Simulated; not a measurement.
In PBEsol (plane waves, PAW), ScRu in the CsCl type structure (Pm-3m) relaxes to a = 3.167 Å. Against the elements it lies at -0.50 eV/atom, with no fitted shifts.

Electronic character: metallic (no gap). Gap from PBEsol with spin–orbit coupling: none (metallic).

An equation-of-state fit gives a bulk modulus of 155 GPa. The relaxed-ion elastic constants in GPa are C11 = 262, C12 = 103, C44 = 48.0. The elastic constants imply a Debye temperature near 369 K. The highest mode at Γ lies at 219 cm⁻¹.

Measured, for comparison: ΔH_f (eV/atom) -0.46 [room temperature; 298 K; as given in Amanda Wang, Ryan Kingsbury, Matthew McDermott et al., Scientific Reports (2021), doi:10.1038/s41598-021-94550-5] against -0.50. The calculation is for a static lattice.

The workflow started from an entry of the Crystallography Open Database (COD). Its standing as an ambient phase is unchecked. Symmetry was held in the PBEsol relaxation; of distortions, only those at the zone centre were tested. The run is not spin-polarised. As this level gives no gap, shear constants depend on the k-mesh and smearing (Fermi–Dirac, 0.1 eV here). As this level gives no gap, phonon frequencies hold no LO–TO term and depend on the k-mesh and smearing (Fermi–Dirac, 0.1 eV here). The references are the lowest solids computed at this level, not always the standard phases. Spin–orbit coupling is left out wherever it is not named.

Potentials: the later of the program's two PAW sets.
